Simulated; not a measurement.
# BN₂ (quartet): correlated methods under varied settings at a displaced geometry (v1)

What do other methods and options give for BN₂ (quartet) at this geometry, and how long do they take?

Program: an electronic-structure code, Gaussian basis. Level of theory: the settings change from run to run. These are calculated values, not measurements.

36 further runs of the same task are left out: 12 for a known fault of the program, 12 that didn't finish, 12 set aside as unsound or not needed.

## Step 1: What is computed

The geometry is a PBE0/def2-TZVP stationary point (not a proven minimum) with its atoms shifted at random (size 0.040 Å).

3 atoms, charge 0, spin multiplicity 4.

Atoms are counted from 1 here; the program's logs count them from 0.

Bond lengths: B1–N2 1.325 Å, N2–N3 1.215 Å. Angles: B1–N2–N3 175.8°.

## Step 2: CCSD on ROHF/cc-pVDZ

The input, in.yaml:

```yaml
crystal:
  periodic: [false, false, false]
  atoms:
    - {symbol: B, position_ang: [-0.015433, -0.009008, 1.287640]}
    - {symbol: N, position_ang: [-0.016266, -0.025151, -0.037713]}
    - {symbol: N, position_ang: [0.031698, 0.034159, -1.249927]}
basis:
  gaussian: {orbitals: cc-pVDZ}
magnetization: {spin_polarized: false, initial_magnetization: 3}
correlation: {method: ccsd, electrons: outside_noble_gas}
output: {forces: true}
```

Command:

```
dft run in.yaml --threads 1 --pin off --events-out ev --progress --plain --max-ram 2393MiB
```

Log, shortened:

```text
Functional definition: HF
  name "HF"
  cite "Fock, Z. Phys. 61, 126 (1930) doi:10.1007/BF01340294"
  parent pbe
[...]
409 factors; integrals over basis functions are off by at most 1.0e-3 eV
[...]
mean field -3631.37951097 eV, -133.4507355906 hartree, gradient 1.2e-6 eV, S^2 3.750000; 6 other end points of the search recorded, 0 dependent functions left out
determinant -3631.37951097 eV, -133.4507355906 hartree, with singles and doubles -3641.73721488 eV, -133.8313741888 hartree
determinant -3627.96777298 eV, -133.3253565320 hartree, with singles and doubles -3637.31210490 eV, -133.6687543964 hartree
determinant -3627.94770543 eV, -133.3246190634 hartree, with singles and doubles -3637.29209512 eV, -133.6680190505 hartree
3 core orbitals not correlated: weight in the atoms' cores, before any rotation towards them, 1.000 or more for the frozen orbitals, at most 0.000 for the correlated occupied ones
reference -3631.37951097 eV, -133.4507355906 hartree; 8, 5 occupied and 31, 34 virtual orbitals, 409 factors
second order -9.62318491 eV of doubles, -0.41339223 eV of singles
cycle   1  -10.35765001 eV  change    5.4e-5 eV  update   3.5e-3
[...]
cycle  11  -10.36149952 eV  change   -7.7e-7 eV  update   2.8e-7
[...]
Total energy: -3641.74101049 eV, -133.8315136746 hartree
Atom 0 at    -0.015433    -0.009008     1.287640 Å, force    -0.073849    -0.114603    -0.208018 eV/Å
Atom 1 at    -0.016266    -0.025151    -0.037713 Å, force     0.208778     0.304315    -1.165099 eV/Å
Atom 2 at     0.031698     0.034159    -1.249927 Å, force    -0.134929    -0.189712     1.373118 eV/Å
Dipole moment:    -0.003700    -0.002678     0.262487 e Å
```

Wall time 11 s (1 thread of AMD EPYC, shared host).

From the report: correlation -10.3615 eV; T1 0.054; largest double amplitude 0.07.

## Step 3: CCSDT/6-31G

Edit in.yaml of step 2 so:

```diff
@@ -7,5 +7,5 @@
 basis:
-  gaussian: {orbitals: cc-pVDZ}
+  gaussian: {orbitals: 6-31G}
 magnetization: {spin_polarized: false, initial_magnetization: 3}
-correlation: {method: ccsd, electrons: outside_noble_gas}
-output: {forces: true}
+hamiltonian: {xc: {name: r2SCAN}}
+correlation: {method: ccsdt, electrons: outside_noble_gas}
```

Same command.

Log, shortened:

```text
Functional definition: r2SCAN
  name "r2SCAN"
  cite "Furness, Kaplan, Ning, Perdew & Sun, J. Phys. Chem. Lett. 11, 8208 (2020) doi:10.1021/acs.jpclett.0c02405"
  cite "Furness, Kaplan, Ning, Perdew & Sun, J. Phys. Chem. Lett. 11, 9248 (2020) doi:10.1021/acs.jpclett.0c03077"
  parent r2scan
[...]
617 factors; integrals over basis functions are off by at most 8.9e-8 eV
[...]
mean field -3648.57036547 eV, -134.0824878412 hartree, gradient 2.7e-6 eV, S^2 3.750000; 0 other end points of the search recorded, 0 dependent functions left out
[...]
3 core orbitals not correlated: weight in the atoms' cores, before any rotation towards them, 1.000 or more for the frozen orbitals, at most 0.000 for the correlated occupied ones
reference -3629.12689745 eV, -133.3679535709 hartree; 8, 5 occupied and 16, 19 virtual orbitals, 617 factors
second order -7.50266007 eV of doubles, -0.61406368 eV of singles
cycle   1  -7.10363002 eV  change     1.0e0 eV  update   1.4e-1
[...]
cycle  18  -8.00532861 eV  change    9.6e-8 eV  update   5.0e-7
Total energy: -3637.13222607 eV, -133.6621439712 hartree
```

Wall time 11 s (1 thread of AMD EPYC, shared host).

From the report: correlation -8.0053 eV; T1 0.033; largest double amplitude 0.10. The orbitals are Kohn-Sham ones, so correlation energy and T1 don't compare with those on Hartree-Fock orbitals.

## Step 4: NEVPT2(7,5)/cc-pVDZ

The input, in.yaml:

```yaml
crystal:
  periodic: [false, false, false]
  atoms:
    - {symbol: B, position_ang: [-0.015433, -0.009008, 1.287640]}
    - {symbol: N, position_ang: [-0.016266, -0.025151, -0.037713]}
    - {symbol: N, position_ang: [0.031698, 0.034159, -1.249927]}
basis:
  gaussian: {orbitals: cc-pVDZ, fitting: {mean_field: def2-universal-jkfit}}
magnetization: {spin_polarized: false, initial_magnetization: 3}
correlation: {method: sc_nevpt2, electrons: outside_noble_gas, active_space: {window: {electrons: 7, orbitals: 5}}}
accuracy: high
```

Same command.

Log:

```text
Functional definition: HF
  name "HF"
  cite "Fock, Z. Phys. 61, 126 (1930) doi:10.1007/BF01340294"
  parent pbe
  exchange = exact_x
  correlation = 0
229 factors; integrals over basis functions are off by at most 3.8e-2 eV
mean field evaluation 1: about -3628.9000 eV, gradient 1.7e1 eV
mean field evaluation 2: about -3629.6207 eV, gradient 2.2e1 eV
mean field evaluation 4: about -3631.3461 eV, gradient 2.2e0 eV
mean field evaluation 8: about -3631.3773 eV, gradient 3.9e-2 eV
mean field evaluation 16: about -3631.0602 eV, gradient 2.2e0 eV
mean field -3631.37737452 eV, -133.4506570774 hartree, gradient 2.6e-8 eV, S^2 3.750000; 2 other end points of the search recorded, 0 dependent functions left out
reference -3631.37737452 eV, -133.4506570774 hartree; 11, 8 occupied and 31, 34 virtual orbitals, 229 factors
state -3631.56959622 eV, -133.4577210949 hartree
state -3631.56959622 eV, -133.4577210949 hartree; corrected -3640.96528617 eV, -133.8030063319 hartree
Total energy: -3640.96528617 eV, -133.8030063319 hartree
```

Wall time 1.5 s (1 thread of AMD EPYC, shared host).

From the report: 6 determinants; active occupations 1.99, 1.99, 1.01, 1.01, 1.00.

## Step 5: NEVPT2(9,6)/def2-SVP

The input, in.yaml:

```yaml
crystal:
  periodic: [false, false, false]
  atoms:
    - {symbol: B, position_ang: [-0.015433, -0.009008, 1.287640]}
    - {symbol: N, position_ang: [-0.016266, -0.025151, -0.037713]}
    - {symbol: N, position_ang: [0.031698, 0.034159, -1.249927]}
basis:
  gaussian: {orbitals: def2-SVP}
magnetization: {spin_polarized: false, initial_magnetization: 3}
correlation: {method: sc_nevpt2, electrons: outside_noble_gas, active_space: {window: {electrons: 9, orbitals: 6}, states: [{multiplicity: 4, weights: [1, 1, 1]}], root: 1}}
```

Launched as before.

Log, shortened:

```text
Functional definition: HF
  name "HF"
  cite "Fock, Z. Phys. 61, 126 (1930) doi:10.1007/BF01340294"
  parent pbe
[...]
755 factors; integrals over basis functions are off by at most 1.3e-7 eV
[...]
mean field -3628.19628566 eV, -133.3337542182 hartree, gradient 2.0e-6 eV, S^2 3.750000; 0 other end points of the search recorded, 0 dependent functions left out
reference -3628.19628566 eV, -133.3337542182 hartree; 11, 8 occupied and 31, 34 virtual orbitals, 755 factors
state -3626.69316847 eV, -133.2785156805 hartree
state -3624.04078545 eV, -133.1810424021 hartree
state -3624.03891809 eV, -133.1809737782 hartree
state -3626.69316847 eV, -133.2785156805 hartree; corrected -3637.35374657 eV, -133.6702846994 hartree
state -3624.04078545 eV, -133.1810424021 hartree; corrected -3632.08127556 eV, -133.4765249636 hartree
state -3624.03891809 eV, -133.1809737782 hartree; corrected -3632.08419113 eV, -133.4766321091 hartree
state -3628.13680213 eV, -133.3315682386 hartree
state -3621.86940158 eV, -133.1012455168 hartree
state -3621.86882475 eV, -133.1012243187 hartree
state -3628.13680213 eV, -133.3315682386 hartree; corrected -3637.18635887 eV, -133.6641333148 hartree
state -3621.86940158 eV, -133.1012455168 hartree; corrected -3630.98089938 eV, -133.4360868849 hartree
state -3621.86882475 eV, -133.1012243187 hartree; corrected -3630.98431129 eV, -133.4362122704 hartree
state -3626.69316847 eV, -133.2785156805 hartree; corrected -3637.35374657 eV, -133.6702846994 hartree
state -3624.04078545 eV, -133.1810424021 hartree; corrected -3632.08127556 eV, -133.4765249636 hartree
state -3624.03891809 eV, -133.1809737782 hartree; corrected -3632.08419113 eV, -133.4766321091 hartree
[...]
Total energy: -3632.08127556 eV, -133.4765249636 hartree
```

Wall time 7.5 s (1 thread of AMD EPYC, shared host).

From the report: 12 determinants; active occupations (of the averaged states) 2.00, 1.67, 1.66, 1.66, 1.00, 1.00.

## Step 6: CCSD on UHF/cc-pVDZ

The input, in.yaml:

```yaml
crystal:
  periodic: [false, false, false]
  atoms:
    - {symbol: B, position_ang: [-0.015433, -0.009008, 1.287640]}
    - {symbol: N, position_ang: [-0.016266, -0.025151, -0.037713]}
    - {symbol: N, position_ang: [0.031698, 0.034159, -1.249927]}
basis:
  gaussian: {orbitals: cc-pVDZ, fitting: {mean_field: def2-universal-jkfit}}
magnetization: {spin_polarized: true, initial_magnetization: 3}
correlation: {method: ccsd, electrons: valence}
output: {forces: true}
```

Launched as before.

Log, shortened:

```text
Functional definition: HF
  name "HF"
  cite "Fock, Z. Phys. 61, 126 (1930) doi:10.1007/BF01340294"
  parent pbe
[...]
229 factors; integrals over basis functions are off by at most 3.8e-2 eV
[...]
mean field -3632.55069416 eV, -133.4937757792 hartree, gradient 1.2e-6 eV, S^2 4.032234; 0 other end points of the search recorded, 0 dependent functions left out
3 core orbitals not correlated: weight in the atoms' cores, before any rotation towards them, 1.000 or more for the frozen orbitals, at most 0.000 for the correlated occupied ones
reference -3632.55069416 eV, -133.4937757792 hartree; 8, 5 occupied and 31, 34 virtual orbitals, 229 factors
second order -8.30534748 eV of doubles, -0.00000000 eV of singles
cycle   1  -8.54967777 eV  change   -2.4e-1 eV  update   1.0e-1
[...]
cycle  15  -9.22940805 eV  change    2.2e-6 eV  update   7.8e-7
[...]
Total energy: -3641.78010221 eV, -133.8329502691 hartree
Atom 0 at    -0.015433    -0.009008     1.287640 Å, force    -0.075268    -0.115294    -0.077368 eV/Å
Atom 1 at    -0.016266    -0.025151    -0.037713 Å, force     0.218636     0.315906    -1.467542 eV/Å
Atom 2 at     0.031698     0.034159    -1.249927 Å, force    -0.143368    -0.200612     1.544910 eV/Å
Dipole moment:    -0.003619    -0.002701     0.249584 e Å
```

Wall time 6.5 s (1 thread of AMD EPYC, shared host).

From the report: ⟨S²⟩ of the determinant 4.032 (pure quartet: 3.75); correlation -9.2294 eV; T1 0.042; largest double amplitude 0.07.

## Step 7: BCCD(T) on UHF/def2-SVP

Edit in.yaml of step 6 so:

```diff
@@ -7,5 +7,5 @@
 basis:
-  gaussian: {orbitals: cc-pVDZ, fitting: {mean_field: def2-universal-jkfit}}
+  gaussian: {orbitals: def2-SVP}
 magnetization: {spin_polarized: true, initial_magnetization: 3}
-correlation: {method: ccsd, electrons: valence}
+correlation: {method: bccd_t, electrons: outside_noble_gas}
 output: {forces: true}
```

The command is unchanged.

Log, shortened:

```text
Functional definition: HF
  name "HF"
  cite "Fock, Z. Phys. 61, 126 (1930) doi:10.1007/BF01340294"
  parent pbe
[...]
430 factors; integrals over basis functions are off by at most 1.1e-3 eV
[...]
mean field -3629.35303056 eV, -133.3762638091 hartree, gradient 3.9e-6 eV, S^2 4.028002; 0 other end points of the search recorded, 0 dependent functions left out
3 core orbitals not correlated: weight in the atoms' cores, before any rotation towards them, 1.000 or more for the frozen orbitals, at most 0.000 for the correlated occupied ones
reference -3629.35303056 eV, -133.3762638091 hartree; 8, 5 occupied and 31, 34 virtual orbitals, 430 factors
second order -8.29577518 eV of doubles, -0.00000000 eV of singles
cycle   1  -8.62878411 eV  change   -3.3e-1 eV  update   1.0e-1
[...]
cycle  16  -9.15490117 eV  change    1.4e-6 eV  update   7.0e-7
perturbative correction -0.43792403 eV, -0.0160934112 hartree
[...]
Total energy: -3638.94585576 eV, -133.7287936330 hartree
Atom 0 at    -0.015433    -0.009008     1.287640 Å, force    -0.077608    -0.118367    -0.034149 eV/Å
Atom 1 at    -0.016266    -0.025151    -0.037713 Å, force     0.237824     0.340547    -1.871145 eV/Å
Atom 2 at     0.031698     0.034159    -1.249927 Å, force    -0.160216    -0.222180     1.905294 eV/Å
Dipole moment:    -0.004129    -0.003380     0.258053 e Å
```

Wall time 14 s (1 thread of AMD EPYC, shared host).

From the report: ⟨S²⟩ of the determinant 4.028 (pure quartet: 3.75); correlation -9.5928 eV; largest double amplitude 0.07.

## Step 8: MP2 on ROHF/cc-pVDZ

The input, in.yaml:

```yaml
crystal:
  periodic: [false, false, false]
  atoms:
    - {symbol: B, position_ang: [-0.015433, -0.009008, 1.287640]}
    - {symbol: N, position_ang: [-0.016266, -0.025151, -0.037713]}
    - {symbol: N, position_ang: [0.031698, 0.034159, -1.249927]}
basis:
  gaussian: {orbitals: cc-pVDZ}
magnetization: {spin_polarized: false, initial_magnetization: 3}
correlation: {method: mp2, electrons: all}
```

Same command.

Log:

```text
Functional definition: HF
  name "HF"
  cite "Fock, Z. Phys. 61, 126 (1930) doi:10.1007/BF01340294"
  parent pbe
  exchange = exact_x
  correlation = 0
409 factors; integrals over basis functions are off by at most 1.0e-3 eV
mean field evaluation 1: about -3628.7420 eV, gradient 1.7e1 eV
mean field evaluation 2: about -3628.8921 eV, gradient 1.8e1 eV
mean field evaluation 4: about -3631.2403 eV, gradient 3.9e0 eV
mean field evaluation 8: about -3631.3645 eV, gradient 6.5e-1 eV
mean field evaluation 16: about -3631.3795 eV, gradient 2.9e-6 eV
mean field evaluation 32: about -3629.6676 eV, gradient 7.9e0 eV
mean field -3631.37951097 eV, -133.4507355906 hartree, gradient 1.2e-6 eV, S^2 3.750000; 4 other end points of the search recorded, 0 dependent functions left out
reference -3631.37951097 eV, -133.4507355906 hartree; 11, 8 occupied and 31, 34 virtual orbitals, 409 factors
second order -9.78546190 eV of doubles, -0.41419213 eV of singles
Total energy: -3641.57916500 eV, -133.8255659629 hartree
```

Wall time 1.6 s (1 thread of AMD EPYC, shared host).

## Step 9: CCSD on UHF/cc-pVDZ

Edit in.yaml of step 8 so:

```diff
@@ -8,3 +8,4 @@
   gaussian: {orbitals: cc-pVDZ}
-magnetization: {spin_polarized: false, initial_magnetization: 3}
-correlation: {method: mp2, electrons: all}
+magnetization: {spin_polarized: true, initial_magnetization: 3}
+correlation: {method: ccsd, electrons: all}
+accuracy: high
```

The command is unchanged.

Log, shortened:

```text
Functional definition: HF
  name "HF"
  cite "Fock, Z. Phys. 61, 126 (1930) doi:10.1007/BF01340294"
  parent pbe
[...]
845 factors; integrals over basis functions are off by at most 2.8e-9 eV
[...]
mean field -3632.55275947 eV, -133.4938516779 hartree, gradient 2.6e-8 eV, S^2 4.032197; 0 other end points of the search recorded, 0 dependent functions left out
reference -3632.55275947 eV, -133.4938516779 hartree; 11, 8 occupied and 31, 34 virtual orbitals, 845 factors
second order -8.46373443 eV of doubles, -0.00000000 eV of singles
cycle   1  -8.69588372 eV  change   -2.3e-1 eV  update   1.0e-1
[...]
cycle  25  -9.37553170 eV  change   9.4e-10 eV  update  9.4e-10
Total energy: -3641.92829118 eV, -133.8383961130 hartree
```

Wall time 8.5 s (1 thread of AMD EPYC, shared host).

From the report: ⟨S²⟩ of the determinant 4.032 (pure quartet: 3.75); correlation -9.3755 eV; T1 0.035; largest double amplitude 0.07.

## Step 10: CCSD on UHF/cc-pVDZ

Edit in.yaml of step 9 so:

```diff
@@ -10,2 +10,3 @@
 correlation: {method: ccsd, electrons: all}
-accuracy: high
+scf: {omitted_lower_state_checks: [cluster_reference]}
+output: {forces: true}
```

The command is unchanged.

Log, shortened:

```text
Functional definition: HF
  name "HF"
  cite "Fock, Z. Phys. 61, 126 (1930) doi:10.1007/BF01340294"
  parent pbe
[...]
409 factors; integrals over basis functions are off by at most 1.0e-3 eV
[...]
mean field -3632.55271542 eV, -133.4938500589 hartree, gradient 4.6e-6 eV, S^2 4.032197; 0 other end points of the search recorded, 0 dependent functions left out
reference -3632.55271542 eV, -133.4938500589 hartree; 11, 8 occupied and 31, 34 virtual orbitals, 409 factors
second order -8.46373443 eV of doubles, -0.00000000 eV of singles
cycle   1  -8.69588843 eV  change   -2.3e-1 eV  update   1.0e-1
[...]
cycle  15  -9.37553903 eV  change    2.3e-6 eV  update   7.7e-7
[...]
Total energy: -3641.92825445 eV, -133.8383947633 hartree
Atom 0 at    -0.015433    -0.009008     1.287640 Å, force    -0.075790    -0.116668    -0.129152 eV/Å
Atom 1 at    -0.016266    -0.025151    -0.037713 Å, force     0.222441     0.321493    -1.485246 eV/Å
Atom 2 at     0.031698     0.034159    -1.249927 Å, force    -0.146652    -0.204824     1.614398 eV/Å
Dipole moment:    -0.003632    -0.002720     0.249638 e Å
Checks for a lower state left out: cluster_reference
```

Run time: 13 s. Hardware: 1 thread of AMD EPYC, shared host.

From the report: ⟨S²⟩ of the determinant 4.032 (pure quartet: 3.75); correlation -9.3755 eV; T1 0.035; largest double amplitude 0.07.

## Step 11: The runs in one table

Where basis and cores are those of an earlier UCCSDT(Q)/cc-pVDZ run (-3642.2445 eV), and the state is the same kind, the miss against it is given.

| level | correlated | functions | energy (eV) | from UCCSDT(Q) (meV) | time |
| --- | --- | --- | --- | --- | --- |
| CCSD on ROHF/cc-pVDZ | outside noble gas | 42 | -3641.7410 | 503.5 | 11 s |
| CCSDT/6-31G (on r2SCAN orbitals) | outside noble gas | 27 | -3637.1322 |  | 11 s |
| NEVPT2(7,5)/cc-pVDZ | outside noble gas | 42 | -3640.9653 | 1279.2 | 1.5 s |
| NEVPT2(9,6)/def2-SVP (excited root 1 of an average) | outside noble gas | 42 | -3632.0813 |  | 7.5 s |
| CCSD on UHF/cc-pVDZ | valence | 42 | -3641.7801 | 464.4 | 6.5 s |
| BCCD(T) on UHF/def2-SVP | outside noble gas | 42 | -3638.9459 |  | 14 s |
| MP2 on ROHF/cc-pVDZ | all | 42 | -3641.5792 |  | 1.6 s |
| CCSD on UHF/cc-pVDZ | all | 42 | -3641.9283 |  | 8.5 s |
| CCSD on UHF/cc-pVDZ | all | 42 | -3641.9283 |  | 13 s |

## Step 12: Summary of results

| quantity | value |
| --- | --- |
| runs | 9 |
| quickest | NEVPT2(7,5)/cc-pVDZ, 1.5 s |
| slowest | BCCD(T) on UHF/def2-SVP, 14 s |

**Reading.** Total energies in different bases, with other cores or another treatment of relativity can't be set against each other. BCCD(T) on UHF/def2-SVP took 9 times as long as NEVPT2(7,5)/cc-pVDZ; the jobs differ in more than the method. Among the correlated runs with a miss given, it spans +464 to +1279 meV.
